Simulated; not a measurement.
# BH3O (triplet): trial inputs and their diagnosis at distance B1–H4 along a hydrogen transfer = 1.478 Å

2 inputs are run for BH3O (triplet) as typed; the log has to tell whether the result can be used and what must change.

Computed with an electronic-structure code, Gaussian basis. Level: the settings change from run to run.

17 further runs of the same task are left out: 9 for a known fault of the program, 2 for a mislabelled method, 5 that didn't finish, 1 set aside as unsound or not needed.

## Step 1: The system

The geometry derives from fragments relaxed apart (PBE0/def2-TZVP) and kept rigid, so it is no stationary point. A hydrogen atom is moved between rigid fragments.

5 atoms, charge 0, spin multiplicity 3.

Atoms are counted from 1 here; the program's logs count them from 0.

Bond lengths: B1–H2 1.193 Å, B1–H3 1.193 Å, H4–O5 1.038 Å. Angles: H2–B1–H3 120.0°.

## Step 2: Input 1

in.yaml

```yaml
crystal:
  periodic: [false, false, false]
  atoms:
    - {symbol: B, position_ang: [-1.358885, 0.000000, 0.000000]}
    - {symbol: H, position_ang: [-1.955619, 1.033571, 0.000000]}
    - {symbol: H, position_ang: [-1.955619, -1.033571, 0.000000]}
    - {symbol: H, position_ang: [0.119115, 0.000000, 0.000000]}
    - {symbol: O, position_ang: [1.157115, 0.000000, 0.000000]}
basis:
  gaussian: {orbitals: cc-pVDZ}
magnetization: {spin_polarized: false, initial_magnetization: 3}
correlation: {method: ccsd, electrons: outside_noble_gas}
scf: {lower_state_search: off}
```

On the command line:

```sh
dft run in.yaml --threads 1 --pin off --events-out ev --progress --plain --max-ram 2393MiB
```

Output:

```text
Error: a molecule whose nuclei and cores have a total charge of 16 cannot have a net charge of 0 together with 3 unpaired electrons
```

Run time: 0.03 s. Hardware: 1 thread of Arm Neoverse V2, shared host.

**Diagnosis.** The run was refused. The number of unpaired electrons doesn't fit the electron count. To mend it, make charge and initial_magnetization agree.

## Step 3: Input 2

in.yaml

```yaml
crystal:
  periodic: [false, false, false]
  atoms:
    - {symbol: B, position_ang: [-1.955619, 1.083571, 0.000000]}
    - {symbol: H, position_ang: [-1.955619, 1.033571, 0.000000]}
    - {symbol: H, position_ang: [-1.955619, -1.033571, 0.000000]}
    - {symbol: H, position_ang: [0.119115, 0.000000, 0.000000]}
    - {symbol: O, position_ang: [1.157115, 0.000000, 0.000000]}
basis:
  gaussian: {orbitals: STO-3G}
magnetization: {spin_polarized: true, initial_magnetization: 2}
hamiltonian: {pseudopotentials: {relativity: scalar}}
correlation: {method: mp2, electrons: all}
accuracy: high
scf: {lower_state_search: full}
```

Launched as before.

Output, shortened:

```text
Functional definition: HF
  name "HF"
  cite "Fock, Z. Phys. 61, 126 (1930) doi:10.1007/BF01340294"
  parent pbe
[...]
195 factors; integrals over basis functions are off by at most 1.7e-8 eV
[...]
mean field -1572.46220790 eV, -57.7869202871 hartree, gradient 1.8e-8 eV, S^2 2.879510; 31 other end points of the search recorded, 0 dependent functions left out
reference -1572.46220790 eV, -57.7869202871 hartree; 9, 7 occupied and 4, 6 virtual orbitals, 195 factors
second order -0.89637806 eV of doubles, -0.00000000 eV of singles
Total energy: -1573.35858595 eV, -57.8198615731 hartree
Relativity: scalar
```

Run time: 0.54 s. Hardware: 1 thread of Arm Neoverse V2, shared host.

Diagnosis: The run converged, which proves nothing about the input. One atom lies on top of another. The shortest distance is 0.05 Å, against 1.04 Å in the geometry of step 1. Its energy belongs to another geometry. Cure: restore its position.

## Step 4: How the runs ended

| input | level | ended | cause | time |
| --- | --- | --- | --- | --- |
| 1 | CCSD on ROHF/cc-pVDZ | refused | the number of unpaired electrons doesn't fit the electron count | 0.03 s |
| 2 | MP2 on UHF/STO-3G | converged | one atom lies on top of another | 0.54 s |

1 refused, 1 converged. The input that converges on a wrong geometry or spin is the dangerous one: no error points at it, so geometry and ⟨S²⟩ have to be checked.
